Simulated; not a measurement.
# SiNH₄ (doublet): one geometry, many settings at distance N1–H4 along a hydrogen transfer = 1.205 Å

Aim: run SiNH₄ (doublet) at one geometry under a spread of methods and options, and see what each costs and gives.

The runs use an electronic-structure code, Gaussian basis; the settings change from run to run.

8 further runs of the same task are left out: 6 that didn't finish, 2 set aside as unsound or not needed.

### 1 The system

The geometry derives from fragments relaxed apart (PBE0/def2-TZVP) and kept rigid, so it is no stationary point. A hydrogen atom is moved between rigid fragments.

6 atoms, charge 0, spin multiplicity 2.

Atoms are counted from 1 here; the program's logs count them from 0.

Bond lengths: N1–H2 1.012 Å, N1–H3 1.012 Å, N1–H4 1.205 Å, Si5–H6 1.532 Å. Angles: H2–N1–H3 107.1°, H2–N1–H4 107.1°, H3–N1–H4 107.1°.

### 2 CCSD(T) on ROHF/6-31G

in.yaml reads:

```yaml
crystal:
  periodic: [false, false, false]
  atoms:
    - {symbol: N, position_ang: [-1.994409, 0.019973, -0.019236]}
    - {symbol: H, position_ang: [-2.291689, 0.987807, -0.019236]}
    - {symbol: H, position_ang: [-2.291688, -0.382326, 0.861023]}
    - {symbol: H, position_ang: [-0.789409, 0.019973, -0.019236]}
    - {symbol: Si, position_ang: [1.132591, 0.019973, -0.019236]}
    - {symbol: H, position_ang: [1.529025, -1.459540, -0.019236]}
basis:
  gaussian: {orbitals: 6-31G}
magnetization: {spin_polarized: false, initial_magnetization: 1}
correlation: {method: ccsd_t, electrons: valence, diis_vectors: 1}
```

The run is started by

```sh
$ dft run in.yaml --threads 1 --pin off --events-out ev --progress --plain --max-ram 2393MiB
```

What it wrote, cut to the lines that bear on the results:

```text
Functional definition: HF
  name "HF"
  cite "Fock, Z. Phys. 61, 126 (1930) doi:10.1007/BF01340294"
  parent pbe
[...]
400 factors; integrals over basis functions are off by at most 2.6e-4 eV
[...]
mean field -9401.82394618 eV, -345.5106572370 hartree, gradient 2.7e-6 eV, S^2 0.750000; 8 other end points of the search recorded, 0 dependent functions left out
[...]
determinant -9401.82394618 eV, -345.5106572370 hartree, with singles and doubles -9406.91964773 eV, -345.6979208150 hartree
determinant -9401.63899803 eV, -345.5038605179 hartree, with singles and doubles -9406.75051568 eV, -345.6917053268 hartree
determinant -9398.40639274 eV, -345.3850644644 hartree, with singles and doubles -9403.59297493 eV, -345.5756678444 hartree
determinant -9401.82394618 eV, -345.5106572370 hartree, with singles and doubles -9406.92013844 eV, -345.6979388482 hartree
determinant -9401.63899803 eV, -345.5038605179 hartree, with singles and doubles -9406.75019077 eV, -345.6916933863 hartree
6 core orbitals not correlated: weight in the atoms' cores, before any rotation towards them, 1.000 or more for the frozen orbitals, at most 0.000 for the correlated occupied ones
reference -9401.82394618 eV, -345.5106572370 hartree; 7, 6 occupied and 17, 18 virtual orbitals, 400 factors
second order -4.30007798 eV of doubles, -0.02263730 eV of singles
cycle   1  -5.09618849 eV  change    3.8e-6 eV  update   2.8e-6
perturbative correction -0.08492144 eV, -0.0031208054 hartree
Total energy: -9407.00505611 eV, -345.7010595149 hartree
```

It took 1.8 s on 1 thread of Arm Neoverse V1, shared host.

From the report: correlation -5.1811 eV; T1 0.017; largest double amplitude 0.09.

### 3 NEVPT2(5,5)/6-31G*

in.yaml: that of step 2 with these lines changed.

```diff
@@ -10,4 +10,5 @@
 basis:
-  gaussian: {orbitals: 6-31G}
+  gaussian: {orbitals: "6-31G*"}
 magnetization: {spin_polarized: false, initial_magnetization: 1}
-correlation: {method: ccsd_t, electrons: valence, diis_vectors: 1}
+correlation: {method: sc_nevpt2, electrons: valence, active_space: {window: {electrons: 5, orbitals: 5}}}
+output: {forces: true}
```

The command is unchanged.

What it wrote, cut to the lines that bear on the results:

```text
Functional definition: HF
  name "HF"
  cite "Fock, Z. Phys. 61, 126 (1930) doi:10.1007/BF01340294"
  parent pbe
[...]
430 factors; integrals over basis functions are off by at most 9.8e-4 eV
[...]
mean field -9402.84469350 eV, -345.5481690091 hartree, gradient 3.0e-6 eV, S^2 0.750000; 4 other end points of the search recorded, 0 dependent functions left out
reference -9402.84469350 eV, -345.5481690091 hartree; 13, 12 occupied and 29, 30 virtual orbitals, 430 factors
state -9404.19144372 eV, -345.5976611666 hartree
state -9404.19144372 eV, -345.5976611666 hartree; corrected -9409.27086168 eV, -345.7843263338 hartree
state -9403.71293723 eV, -345.5800763777 hartree
state -9403.71293723 eV, -345.5800763777 hartree; corrected -9409.49132908 eV, -345.7924283613 hartree
state -9403.71293723 eV, -345.5800763777 hartree; corrected -9409.49132908 eV, -345.7924283613 hartree
the orbitals are reached from a further start. From the first start the search ends at -9404.19143851 eV, -345.5976609754 hartree
[...]
WARN: the results are in doubt because another end's mean lies 0.479 eV lower, and its corrected mean 0.220 eV higher
Total energy: -9409.49132908 eV, -345.7924283613 hartree
Atom 0 at    -1.994409     0.019973    -0.019236 Å, force     3.690473    -0.755116    -0.728379 eV/Å
Atom 1 at    -2.291689     0.987807    -0.019236 Å, force     0.332778     0.430150     0.072502 eV/Å
Atom 2 at    -2.291688    -0.382326     0.861023 Å, force     0.196404    -0.093972     0.405729 eV/Å
Atom 3 at    -0.789409     0.019973    -0.019236 Å, force    -5.122345     0.445157     0.241616 eV/Å
Atom 4 at     1.132591     0.019973    -0.019236 Å, force     0.927872     0.160869     0.015517 eV/Å
Atom 5 at     1.529025    -1.459540    -0.019236 Å, force    -0.025182    -0.187088    -0.006985 eV/Å
Dipole moment:     0.025443     0.145239     0.304493 e Å
In doubt: another end's mean lies 0.479 eV lower, and its corrected mean 0.220 eV higher
```

Run time: 1.9 s. Hardware: 1 thread of Arm Neoverse V1, shared host.

From the report: 100 determinants; active occupations 1.98, 1.94, 1.00, 0.06, 0.03. The program marks this result as in doubt; its last lines say why.

### 4 MRCISD+Q(relaxed)(13,7)/STO-3G

in.yaml: that of step 3 with these lines changed.

```diff
@@ -10,5 +10,7 @@
 basis:
-  gaussian: {orbitals: "6-31G*"}
+  gaussian: {orbitals: STO-3G, point_charges: [{charge: 0.50, position_ang: [5.298, 0.896, 0.736]}]}
 magnetization: {spin_polarized: false, initial_magnetization: 1}
-correlation: {method: sc_nevpt2, electrons: valence, active_space: {window: {electrons: 5, orbitals: 5}}}
-output: {forces: true}
+hamiltonian: {pseudopotentials: {relativity: scalar}}
+correlation: {method: fic_mrcisd_q_relaxed, electrons: all, active_space: {window: {electrons: 13, orbitals: 7}}}
+accuracy: high
+scf: {lower_state_search: off}
```

Launched as before.

What it wrote, cut to the lines that bear on the results:

```text
Functional definition: HF
  name "HF"
  cite "Fock, Z. Phys. 61, 126 (1930) doi:10.1007/BF01340294"
  parent pbe
[...]
289 factors; integrals over basis functions are off by at most 3.1e-8 eV
[...]
mean field -9305.38032177 eV, -341.9664194119 hartree, gradient 1.1e-8 eV, S^2 0.750000; 0 other end points of the search recorded, 0 dependent functions left out
reference -9305.38032177 eV, -341.9664194119 hartree; 13, 12 occupied and 5, 6 virtual orbitals, 289 factors
state -9305.38032177 eV, -341.9664194119 hartree
contracted CI cycle   1: correlation 0.00000000 eV, 0.0000000000 hartree, residual 1.22e1 eV
contracted CI cycle   2: correlation -2.74523152 eV, -0.1008853974 hartree, residual 3.66e0 eV
contracted CI cycle   3: correlation -2.91607609 eV, -0.1071638198 hartree, residual 1.02e0 eV
contracted CI cycle   4: correlation -2.93610927 eV, -0.1079000254 hartree, residual 3.93e-1 eV
[...]
contracted CI cycle   9: correlation -2.93914962 eV, -0.1080117563 hartree, residual 4.67e-3 eV
contracted CI cycle  10: correlation -2.93915003 eV, -0.1080117714 hartree, residual 2.17e-3 eV
contracted CI cycle  11: correlation -2.93915011 eV, -0.1080117743 hartree, residual 8.16e-4 eV
contracted CI cycle  12: correlation -2.93915012 eV, -0.1080117747 hartree, residual 3.69e-4 eV
contracted CI cycle  13: correlation -2.93915012 eV, -0.1080117748 hartree, residual 1.27e-4 eV
contracted CI cycle  14: correlation -2.93915012 eV, -0.1080117748 hartree, residual 4.35e-5 eV
contracted CI cycle  15: correlation -2.93915012 eV, -0.1080117748 hartree, residual 1.72e-5 eV
contracted CI cycle  16: correlation -2.93915012 eV, -0.1080117748 hartree, residual 6.77e-6 eV
state -9305.38032177 eV, -341.9664194119 hartree; corrected -9308.54254175 eV, -342.0826288527 hartree
Total energy: -9308.54254175 eV, -342.0826288527 hartree
Relativity: scalar
Checks for a lower state left out: stability, starts, cluster_reference, orbital_swaps, neighbouring_geometries, increment
```

It took 1.1 s on 1 thread of Arm Neoverse V1, shared host.

From the report: 7 determinants; active occupations 2.00, 2.00, 2.00, 2.00, 2.00, 2.00, 1.00.

### 5 MP2 on ROHF/def2-mTZVP

in.yaml reads:

```yaml
crystal:
  periodic: [false, false, false]
  atoms:
    - {symbol: N, position_ang: [-1.994409, 0.019973, -0.019236]}
    - {symbol: H, position_ang: [-2.291689, 0.987807, -0.019236]}
    - {symbol: H, position_ang: [-2.291688, -0.382326, 0.861023]}
    - {symbol: H, position_ang: [-0.789409, 0.019973, -0.019236]}
    - {symbol: Si, position_ang: [1.132591, 0.019973, -0.019236]}
    - {symbol: H, position_ang: [1.529025, -1.459540, -0.019236]}
basis:
  gaussian: {orbitals: def2-mTZVP}
magnetization: {spin_polarized: false, initial_magnetization: 1}
correlation: {method: mp2, electrons: outside_noble_gas}
```

The command is unchanged.

What it wrote, cut to the lines that bear on the results:

```text
Functional definition: HF
  name "HF"
  cite "Fock, Z. Phys. 61, 126 (1930) doi:10.1007/BF01340294"
  parent pbe
[...]
482 factors; integrals over basis functions are off by at most 1.1e-3 eV
[...]
mean field -9403.92589937 eV, -345.5879025921 hartree, gradient 2.0e-6 eV, S^2 0.750000; 7 other end points of the search recorded, 0 dependent functions left out
[...]
6 core orbitals not correlated: weight in the atoms' cores, before any rotation towards them, 1.000 or more for the frozen orbitals, at most 0.000 for the correlated occupied ones
reference -9403.92589937 eV, -345.5879025921 hartree; 7, 6 occupied and 40, 41 virtual orbitals, 482 factors
second order -6.73615875 eV of doubles, -0.05628651 eV of singles
Total energy: -9410.71834463 eV, -345.8375203512 hartree
```

Wall time 2.2 s (1 thread of Arm Neoverse V1, shared host).

### 6 NEVPT4(SD)(5,3)/STO-3G

in.yaml: that of step 5 with these lines changed.

```diff
@@ -10,4 +10,4 @@
 basis:
-  gaussian: {orbitals: def2-mTZVP}
+  gaussian: {orbitals: STO-3G}
 magnetization: {spin_polarized: false, initial_magnetization: 1}
-correlation: {method: mp2, electrons: outside_noble_gas}
+correlation: {method: fic_nevpt4_sd, electrons: outside_noble_gas, active_space: {window: {electrons: 5, orbitals: 3}}}
```

Same command.

What it wrote:

```text
Functional definition: HF
  name "HF"
  cite "Fock, Z. Phys. 61, 126 (1930) doi:10.1007/BF01340294"
  parent pbe
  exchange = exact_x
  correlation = 0
206 factors; integrals over basis functions are off by at most 3.5e-5 eV
mean field evaluation 1: about -9290.8120 eV, gradient 1.7e1 eV
mean field evaluation 2: about -9290.8699 eV, gradient 1.7e1 eV
mean field evaluation 4: about -9292.1936 eV, gradient 1.1e0 eV
mean field evaluation 8: about -9292.2129 eV, gradient 2.7e-2 eV
mean field evaluation 16: about -9292.1417 eV, gradient 1.4e0 eV
mean field -9292.21294823 eV, -341.4825273593 hartree, gradient 9.0e-6 eV, S^2 0.750000; 4 other end points of the search recorded, 0 dependent functions left out
reference -9292.21294823 eV, -341.4825273593 hartree; 13, 12 occupied and 5, 6 virtual orbitals, 206 factors
state -9292.21294823 eV, -341.4825273593 hartree
state -9292.21294823 eV, -341.4825273593 hartree; corrected -9295.09947530 eV, -341.5886052727 hartree
WARN: 2 active orbitals are nearly empty or full. The corrections depend on them more than the energy does, and are more stable in an active space without them
Total energy: -9295.09947530 eV, -341.5886052727 hartree
```

It took 0.27 s on 1 thread of Arm Neoverse V1, shared host.

From the report: 3 determinants; active occupations 2.00, 2.00, 1.00. The report marks this result as in doubt.

### 7 NEVPT2(3,2)/6-31G*

in.yaml: that of step 6 with these lines changed.

```diff
@@ -10,4 +10,5 @@
 basis:
-  gaussian: {orbitals: STO-3G}
+  gaussian: {orbitals: "6-31G*"}
 magnetization: {spin_polarized: false, initial_magnetization: 1}
-correlation: {method: fic_nevpt4_sd, electrons: outside_noble_gas, active_space: {window: {electrons: 5, orbitals: 3}}}
+correlation: {method: sc_nevpt2, electrons: valence, active_space: {window: {electrons: 3, orbitals: 2}}}
+scf: {lower_state_search: light}
```

The command is unchanged.

What it wrote, cut to the lines that bear on the results:

```text
Functional definition: HF
  name "HF"
  cite "Fock, Z. Phys. 61, 126 (1930) doi:10.1007/BF01340294"
  parent pbe
[...]
430 factors; integrals over basis functions are off by at most 9.8e-4 eV
[...]
mean field -9402.84469350 eV, -345.5481690091 hartree, gradient 3.0e-6 eV, S^2 0.750000; 4 other end points of the search recorded, 0 dependent functions left out
reference -9402.84469350 eV, -345.5481690091 hartree; 13, 12 occupied and 29, 30 virtual orbitals, 430 factors
state -9402.84469350 eV, -345.5481690091 hartree
state -9402.84469350 eV, -345.5481690091 hartree; corrected -9409.28465274 eV, -345.7848331458 hartree
WARN: 1 active orbitals are nearly empty or full. The corrections depend on them more than the energy does, and are more stable in an active space without them
Total energy: -9409.28465274 eV, -345.7848331458 hartree
```

Run time: 1.4 s. Hardware: 1 thread of Arm Neoverse V1, shared host.

From the report: 2 determinants; active occupations 2.00, 1.00. The report marks this result as in doubt.

### 8 BCCD(T)/6-31G

in.yaml: that of step 7 with these lines changed.

```diff
@@ -10,5 +10,7 @@
 basis:
-  gaussian: {orbitals: "6-31G*"}
-magnetization: {spin_polarized: false, initial_magnetization: 1}
-correlation: {method: sc_nevpt2, electrons: valence, active_space: {window: {electrons: 3, orbitals: 2}}}
-scf: {lower_state_search: light}
+  gaussian: {orbitals: 6-31G}
+magnetization: {spin_polarized: true, initial_magnetization: 1}
+hamiltonian: {xc: {name: PBE0}}
+correlation: {method: bccd_t, electrons: all, diis_vectors: 4}
+scf: {omitted_lower_state_checks: [cluster_reference]}
+output: {forces: true}
```

The command is unchanged.

What it wrote, cut to the lines that bear on the results:

```text
Functional definition: PBE0
  name "PBE0"
  cite "Adamo & Barone, J. Chem. Phys. 110, 6158 (1999) doi:10.1063/1.478522"
  cite "Perdew, Burke & Ernzerhof, Phys. Rev. Lett. 77, 3865 (1996) doi:10.1103/PhysRevLett.77.3865"
  parent pbe
[...]
400 factors; integrals over basis functions are off by at most 2.6e-4 eV
[...]
mean field -9422.31227465 eV, -346.2635894206 hartree, gradient 2.9e-6 eV, S^2 0.758005; 6 other end points of the search recorded, 0 dependent functions left out
reference -9401.61243265 eV, -345.5028842580 hartree; 13, 12 occupied and 17, 18 virtual orbitals, 400 factors
second order -4.63076996 eV of doubles, -0.19595492 eV of singles
cycle   1  -5.11100278 eV  change   -2.9e-1 eV  update   7.2e-2
[...]
cycle  13  -5.42338386 eV  change  -4.7e-10 eV  update   3.4e-8
perturbative correction -0.09552690 eV, -0.0035105489 hartree
[...]
Total energy: -9407.13134341 eV, -345.7057004875 hartree
Atom 0 at    -1.994409     0.019973    -0.019236 Å, force     3.425574    -0.524002    -0.354033 eV/Å
Atom 1 at    -2.291689     0.987807    -0.019236 Å, force     0.127621     0.783262    -0.285885 eV/Å
Atom 2 at    -2.291688    -0.382326     0.861023 Å, force    -0.025240    -0.560417     0.588844 eV/Å
Atom 3 at    -0.789409     0.019973    -0.019236 Å, force    -4.449008     0.323447     0.044970 eV/Å
Atom 4 at     1.132591     0.019973    -0.019236 Å, force     0.815262     0.675570     0.019804 eV/Å
Atom 5 at     1.529025    -1.459540    -0.019236 Å, force     0.105790    -0.697859    -0.013700 eV/Å
Dipole moment:    -0.001387     0.151668     0.347409 e Å
Checks for a lower state left out: cluster_reference
```

It took 17 s on 1 thread of Arm Neoverse V1, shared host.

From the report: ⟨S²⟩ of the determinant 0.758 (pure doublet: 0.75); correlation -5.5189 eV; largest double amplitude 0.09.

### 9 BCCD on UHF/def2-SVP

in.yaml: that of step 8 with these lines changed.

```diff
@@ -10,7 +10,4 @@
 basis:
-  gaussian: {orbitals: 6-31G}
+  gaussian: {orbitals: def2-SVP, point_charges: [{charge: 1.00, position_ang: [6.130, -0.717, -0.795]}]}
 magnetization: {spin_polarized: true, initial_magnetization: 1}
-hamiltonian: {xc: {name: PBE0}}
-correlation: {method: bccd_t, electrons: all, diis_vectors: 4}
-scf: {omitted_lower_state_checks: [cluster_reference]}
-output: {forces: true}
+correlation: {method: bccd, electrons: outside_noble_gas}
```

Launched as before.

What it wrote, cut to the lines that bear on the results:

```text
Functional definition: HF
  name "HF"
  cite "Fock, Z. Phys. 61, 126 (1930) doi:10.1007/BF01340294"
  parent pbe
[...]
519 factors; integrals over basis functions are off by at most 1.7e-3 eV
[...]
mean field -9399.90082979 eV, -345.4399840132 hartree, gradient 6.9e-6 eV, S^2 0.836886; 15 other end points of the search recorded, 0 dependent functions left out
determinant -9399.90082979 eV, -345.4399840132 hartree, with singles and doubles -9408.07505578 eV, -345.7403812775 hartree
determinant -9399.89594693 eV, -345.4398045712 hartree, with singles and doubles -9408.08372659 eV, -345.7406999241 hartree
determinant -9397.76628186 eV, -345.3615408234 hartree, with singles and doubles -9405.80793942 eV, -345.6570662880 hartree
determinant -9397.73371507 eV, -345.3603440163 hartree, with singles and doubles -9405.22825946 eV, -345.6357634425 hartree
[...]
determinant -9397.52945216 eV, -345.3528374925 hartree, with singles and doubles -9405.52012139 eV, -345.6464891707 hartree
determinant -9396.47883521 eV, -345.3142280319 hartree, with singles and doubles -9404.70171165 eV, -345.6164131672 hartree
determinant -9399.90082979 eV, -345.4399840132 hartree, with singles and doubles -9408.08749870 eV, -345.7408385465 hartree
determinant -9399.89594693 eV, -345.4398045712 hartree, with singles and doubles -9408.09004454 eV, -345.7409321044 hartree
6 core orbitals not correlated: weight in the atoms' cores, before any rotation towards them, 1.000 or more for the frozen orbitals, at most 0.000 for the correlated occupied ones
reference -9399.89594693 eV, -345.4398045712 hartree; 7, 6 occupied and 39, 40 virtual orbitals, 519 factors
second order -7.12570990 eV of doubles, -0.00000000 eV of singles
cycle   1  -8.18672742 eV  change    7.4e-3 eV  update   7.7e-3
[...]
cycle  20  -8.18328926 eV  change   -1.1e-5 eV  update   1.6e-5
Total energy: -9408.07923618 eV, -345.7405349046 hartree
```

It took 18 s on 1 thread of Arm Neoverse V1, shared host.

From the report: ⟨S²⟩ of the determinant 0.807 (pure doublet: 0.75); correlation -8.1833 eV; largest double amplitude 0.09.

### 10 The runs in one table

 † marks a result that the program doubts.

```csv
level,correlated,functions,energy (eV),time
CCSD(T) on ROHF/6-31G,valence,30,-9407.0051,1.8 s
"NEVPT2(5,5)/6-31G* †",valence,42,-9409.4913,1.9 s
"MRCISD+Q(relaxed)(13,7)/STO-3G (beside a point charge, relativity set)",all,18,-9308.5425,1.1 s
MP2 on ROHF/def2-mTZVP,outside noble gas,53,-9410.7183,2.2 s
"NEVPT4(SD)(5,3)/STO-3G †",outside noble gas,18,-9295.0995,0.27 s
"NEVPT2(3,2)/6-31G* †",valence,42,-9409.2847,1.4 s
BCCD(T)/6-31G (on PBE0 orbitals),all,30,-9407.1313,17 s
BCCD on UHF/def2-SVP (beside a point charge),outside noble gas,52,-9408.0792,18 s
```

### 11 What came out

| quantity | value |
| --- | --- |
| runs | 8 |
| quickest | NEVPT4(SD)(5,3)/STO-3G †, 0.27 s |
| slowest | BCCD on UHF/def2-SVP (beside a point charge), 18 s |

In words: Total energies in different bases, with other cores or another treatment of relativity can't be set against each other. BCCD on UHF/def2-SVP (beside a point charge) took 65 times as long as NEVPT4(SD)(5,3)/STO-3G †; the jobs differ in more than the method.
